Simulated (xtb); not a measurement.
xtb input (GFN2-xTB):

```bash
xtb mol.xyz --gfn 2 --sp --chrg 1 --uhf 1
```
mol.xyz:
```
5

C     -0.00000000     0.00000000    -0.00000000
Cl     1.03270813     1.04102812     1.00808710
Cl    -1.00558480    -1.02967179     1.04644180
Cl    -1.04891159     1.01361708    -1.01923016
Cl     1.02178826    -1.02497341    -1.03529874
```

Output:

```
-----------------------------------------------------------
     |                   =====================                   |
     |                           x T B                           |
     |                   =====================                   |
     |                         S. Grimme                         |
     |          Mulliken Center for Theoretical Chemistry        |
     |                    University of Bonn                     |
      -----------------------------------------------------------

   xtb is free software: you can redistribute it and/or modify it under
   the terms of the GNU Lesser General Public License as published by
   the Free Software Foundation, either version 3 of the License, or
   (at your option) any later version.

   xtb is distributed in the hope that it will be useful,
   but WITHOUT ANY WARRANTY; without even the implied warranty of
   MERCHANTABILITY or FITNESS FOR A PARTICULAR PURPOSE.  See the
   GNU Lesser General Public License for more details.

   Cite this work as:
   * C. Bannwarth, E. Caldeweyher, S. Ehlert, A. Hansen, P. Pracht,
     J. Seibert, S. Spicher, S. Grimme, WIREs Comput. Mol. Sci., 2020, 11,
     e01493. DOI: 10.1002/wcms.1493

   for GFN2-xTB:
   * C. Bannwarth, S. Ehlert and S. Grimme., J. Chem. Theory Comput., 2019,
     15, 1652-1671. DOI: 10.1021/acs.jctc.8b01176
   for GFN1-xTB:
   * S. Grimme, C. Bannwarth, P. Shushkov, J. Chem. Theory Comput., 2017,
     13, 1989-2009. DOI: 10.1021/acs.jctc.7b00118
   for GFN0-xTB:
   * P. Pracht, E. Caldeweyher, S. Ehlert, S. Grimme, ChemRxiv, 2019, preprint.
     DOI: 10.26434/chemrxiv.8326202.v1
   for GFN-FF:
   * S. Spicher and S. Grimme, Angew. Chem. Int. Ed., 2020, 59, 15665-15673.
     DOI: 10.1002/anie.202004239

   for ALPB and GBSA implicit solvation:
   * S. Ehlert, M. Stahn, S. Spicher, S. Grimme, J. Chem. Theory Comput.,
     2021, 17, 4250-4261. DOI: 10.1021/acs.jctc.1c00471

   for ddCOSMO and CPCM-X implicit solvation:
   * M. Stahn, S. Ehlert, S. Grimme, J. Phys. Chem. A,
     2023, XX, XXXX-XXXX. DOI: 10.1021/acs.jpca.3c04382

   for DFT-D4:
   * E. Caldeweyher, C. Bannwarth and S. Grimme, J. Chem. Phys., 2017,
     147, 034112. DOI: 10.1063/1.4993215
   * E. Caldeweyher, S. Ehlert, A. Hansen, H. Neugebauer, S. Spicher,
     C. Bannwarth and S. Grimme, J. Chem. Phys., 2019, 150, 154122.
     DOI: 10.1063/1.5090222
   * E. Caldeweyher, J.-M. Mewes, S. Ehlert and S. Grimme, Phys. Chem. Chem. Phys.
     2020, 22, 8499-8512. DOI: 10.1039/D0CP00502A

   for sTDA-xTB:
   * S. Grimme and C. Bannwarth, J. Chem. Phys., 2016, 145, 054103.
     DOI: 10.1063/1.4959605

   in the mass-spec context:
   * V. Asgeirsson, C. Bauer and S. Grimme, Chem. Sci., 2017, 8, 4879.
[...]
 classical contributions        ...        0 min,  0.000 sec (  0.169%)
 integral evaluation            ...        0 min,  0.001 sec ( 18.866%)
 iterations                     ...        0 min,  0.003 sec ( 44.278%)
 molecular gradient             ...        0 min,  0.002 sec ( 33.262%)
 printout                       ...        0 min,  0.000 sec (  1.849%)

         :::::::::::::::::::::::::::::::::::::::::::::::::::::
         ::                     SUMMARY                     ::
         :::::::::::::::::::::::::::::::::::::::::::::::::::::
         :: total energy             -19.758792963518 Eh    ::
         :: gradient norm              0.006095237408 Eh/a0 ::
         :: HOMO-LUMO gap              5.114898466553 eV    ::
         ::.................................................::
         :: SCC energy               -19.774089847123 Eh    ::
         :: -> isotropic ES            0.123147792692 Eh    ::
         :: -> anisotropic ES         -0.001801872513 Eh    ::
         :: -> anisotropic XC         -0.000565651642 Eh    ::
         :: -> dispersion             -0.005539075817 Eh    ::
         :: repulsion energy           0.015296883605 Eh    ::
         :: add. restraining           0.000000000000 Eh    ::
         :: total charge               1.000000000000 e     ::
         :::::::::::::::::::::::::::::::::::::::::::::::::::::

           -------------------------------------------------
          |                Property Printout                |
           -------------------------------------------------

    * Orbital Energies and Occupations

         #    Occupation            Energy/Eh            Energy/eV
      -------------------------------------------------------------
         1        2.0000           -1.2929095             -35.1819
       ...           ...                  ...                  ...
         4        2.0000           -1.2846410             -34.9569
         5        2.0000           -0.8789249             -23.9168
         6        2.0000           -0.7986679             -21.7329
         7        2.0000           -0.7986679             -21.7329
         8        2.0000           -0.7986679             -21.7329
         9        2.0000           -0.6929335             -18.8557
        10        2.0000           -0.6929335             -18.8557
        11        1.9998           -0.6758323             -18.3903
        12        1.9998           -0.6758323             -18.3903
        13        1.9998           -0.6758323             -18.3903
        14        1.6669           -0.6685325             -18.1917
        15        1.6669           -0.6685325             -18.1917
        16        1.6669           -0.6685325             -18.1917 (HOMO)
Note: The following floating-point exceptions are signalling: IEEE_UNDERFLOW_FLAG IEEE_DENORMAL
normal termination of xtb
        17                         -0.4805634             -13.0768 (LUMO)
        18                         -0.4088868             -11.1264
        19                         -0.4088868             -11.1264
        20                         -0.4088868             -11.1264
        21                         -0.2411684              -6.5625
        22                         -0.2411684              -6.5625
        23                         -0.2385451              -6.4911
        24                         -0.2385451              -6.4911
        25                         -0.2385451              -6.4911
        26                         -0.2378325              -6.4718
        27                         -0.2378325              -6.4718
       ...                                ...                  ...
        40                         -0.0905779              -2.4648
      -------------------------------------------------------------
                  HL-Gap            0.1879691 Eh            5.1149 eV
             Fermi-level           -0.6212105 Eh          -16.9040 eV

     #   Z          covCN         q      C6AA      α(0)
     1   6 C        3.551     0.210    18.145     6.225
     2  17 Cl       1.308     0.198    93.491    14.793
     3  17 Cl       1.308     0.198    93.491    14.793
     4  17 Cl       1.308     0.198    93.491    14.793
     5  17 Cl       1.308     0.198    93.491    14.793

 Mol. C6AA /au·bohr⁶  :       1842.891704
 Mol. C8AA /au·bohr⁸  :      74362.176229
 Mol. α(0) /au        :         65.397011

Wiberg/Mayer (AO) data.
largest (>0.10) Wiberg bond orders for each atom

 ---------------------------------------------------------------------------
     #   Z sym  total        # sym  WBO       # sym  WBO       # sym  WBO
 ---------------------------------------------------------------------------
     1   6 C    3.945 --     2 Cl   0.986     5 Cl   0.986     4 Cl   0.986
                             3 Cl   0.986
     2  17 Cl   1.214 --     1 C    0.986
     3  17 Cl   1.214 --     1 C    0.986
     4  17 Cl   1.214 --     1 C    0.986
     5  17 Cl   1.214 --     1 C    0.986
 ---------------------------------------------------------------------------

Topologies differ in total number of bonds
Writing topology from bond orders to xtbtopo.mol

molecular dipole:
                 x           y           z       tot (Debye)
 q only:        0.000       0.000      -0.000
   full:        0.000       0.000      -0.000       0.000
molecular quadrupole (traceless):
                xx          xy          yy          xz          yz          zz
 q only:        0.000      -0.000      -0.000       0.000       0.000      -0.000
  q+dip:        0.000      -0.000      -0.000       0.000       0.000      -0.000
   full:        0.000      -0.000      -0.000       0.000       0.000      -0.000

           -------------------------------------------------
          | TOTAL ENERGY              -19.758792963518 Eh   |
          | GRADIENT NORM               0.006095237408 Eh/α |
          | HOMO-LUMO GAP               5.114898466553 eV   |
           -------------------------------------------------

------------------------------------------------------------------------
------------------------------------------------------------------------
 total:
 SCF:
```
